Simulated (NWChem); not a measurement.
# PH3 (phosphine): wB97X/MIDI!

What is the vertical ionisation energy of PH3 (phosphine) at wB97X/MIDI!? 

The calculation is run with NWChem 7.3.0.

1 further run of the same task is left out (set aside as unsound or not needed).

**Experimental background.**

From NIST CCCBDB, for the gas: dipole moment 0.58 D.

How close the calculation comes is told below.

### Step 1. Starting point

PH3 has 4 atoms, charge 0, and is taken as a singlet. As SMILES, `P`. The shape is that of a PBE0-D4/def2-TZVP optimisation.

Bond lengths: P1–H2 1.420 Å, P1–H3 1.420 Å, P1–H4 1.420 Å. Angles: H2–P1–H3 93.1°, H2–P1–H4 93.1°, H3–P1–H4 93.1°.

### Step 2. A single-point energy at wB97X/MIDI!

File nw.nw:

```
start nw
title "H3P energy"
memory stack 880 mb heap 220 mb global 1100 mb
geometry units angstrom noautosym nocenter noautoz
 P     0.346000   -0.326500   -0.332800
 H     0.630900   -0.034000    1.027000
 H    -1.005500   -0.663000   -0.057200
 H     0.028700    1.023500   -0.636900
end
basis spherical bse
 P library "MIDI!"
 H library "MIDI!"
end
dft
 xc wb97x
 grid fine
 convergence energy 1e-08
 maxiter 100
 mulliken
 noprint "final vectors analysis"
end
task dft energy
```

The run is started by

```sh
$ nwchem nw.nw > nw.out
```

The log of the run:

```text
[...]
          Wavefunction type:  closed shell.
          No. of atoms     :     4
          No. of electrons :    18
[...]
          Charge           :     0
          Spin multiplicity:     1
[...]
          AO basis - number of functions:    24
[...]
              XC Information
              --------------
                       wb97x  Method XC Functional
                     Hartree-Fock (Exact) Exchange  1.000
                         wb97x Exchange Functional  1.000
                      wb97x Correlation Functional  1.000
[...]
 d= 0,ls=0.0,diis     1   -341.4081786158 -3.59D+02  8.81D-03  7.47D-02     0.5
[...]
 d= 0,ls=0.0,diis     7   -341.4198558856 -6.84D-09  3.04D-06  2.84D-10     2.7
         Total DFT energy =     -341.419855885615
      One electron energy =     -506.170669962757
           Coulomb energy =      171.404796144983
    Exchange-Corr. energy =      -24.196605180141
 Nuclear repulsion energy =       17.542623112300
[...]
      Total Density - Mulliken Population Analysis
     ---------------------------------------------
    Atom       Charge   Shell Charges
 -----------   ------   -------------------------------------------------------
    1 P   15    15.56   2.00  2.00  1.09  0.68  5.92  2.84  0.83  0.19
    2 H    1     0.81   0.51  0.31
    3 H    1     0.81   0.51  0.31
    4 H    1     0.81   0.51  0.31
[...]
```

Run time: 3.3 s. Hardware: 1 thread of Intel Xeon Platinum 8488C (Sapphire Rapids), shared host; peak memory 0.11 GiB.

### Step 3. The doublet cation, same level

File mol.nw:

```
start mol
title "H3P"
memory stack 880 mb heap 220 mb global 1100 mb
charge 1

geometry units angstroms noautosym nocenter noautoz
 P      0.346000    -0.326500    -0.332800
 H      0.630900    -0.034000     1.027000
 H     -1.005500    -0.663000    -0.057200
 H      0.028700     1.023500    -0.636900
end

basis "ao basis" spherical bse
 P library "MIDI!"
 H library "MIDI!"
end

dft
 xc wb97x
 mult 2
 grid fine
 convergence energy 1e-08
 iterations 100
 mulliken
 noprint "final vectors analysis"
end

task dft energy
```

The run is started by

```sh
$ nwchem mol.nw > mol.out
```

The log of the run:

```text
[...]
          Wavefunction type:  spin polarized.
          No. of atoms     :     4
          No. of electrons :    17
[...]
          Charge           :     1
          Spin multiplicity:     2
[...]
          AO basis - number of functions:    24
[...]
              XC Information
              --------------
                       wb97x  Method XC Functional
                     Hartree-Fock (Exact) Exchange  1.000
                         wb97x Exchange Functional  1.000
                      wb97x Correlation Functional  1.000
[...]
 d= 0,ls=0.0,diis     1   -340.9577163064 -3.59D+02  2.09D-02  1.73D-01     0.5
[...]
 d= 0,ls=0.0,diis     9   -341.0331087495 -1.33D-10  8.01D-08  9.02D-13     3.9
[...]
         Total DFT energy =     -341.033108749550
      One electron energy =     -500.140114527271
           Coulomb energy =      165.473989881517
    Exchange-Corr. energy =      -23.909607216095
 Nuclear repulsion energy =       17.542623112300
[...]
      Total Density - Mulliken Population Analysis
     ---------------------------------------------
    Atom       Charge   Shell Charges
 -----------   ------   -------------------------------------------------------
    1 P   15    15.00   2.00  2.00  1.12  0.55  5.92  2.80  0.42  0.18
    2 H    1     0.67   0.48  0.19
    3 H    1     0.67   0.48  0.19
    4 H    1     0.67   0.48  0.19
[...]
      <S2> =      0.7515 (Exact =     0.7500)
[...]
```

It took 4.5 s on 1 thread of Intel Xeon Platinum 8488C (Sapphire Rapids), shared host; peak memory 0.11 GiB.

### Step 4. Outcome

Level: wB97X/MIDI!.

| quantity | value |
| --- | --- |
| singlet PH3: total energy | -341.41986 Eh |
| singlet PH3: dipole moment | 0.91 D |
| doublet cation: total energy | -341.03311 Eh |
| doublet cation: ⟨S²⟩ | 0.751 |
| vertical ionisation energy (to the doublet cation) | 10.524 eV |

**Reading.** Removing an electron at fixed nuclei costs 10.52 eV (243 kcal/mol). At wB97X/MIDI!: Experiment gives 0.58 D for the dipole moment (NIST CCCBDB), so the computed value is 0.33 D (58 %) too high.
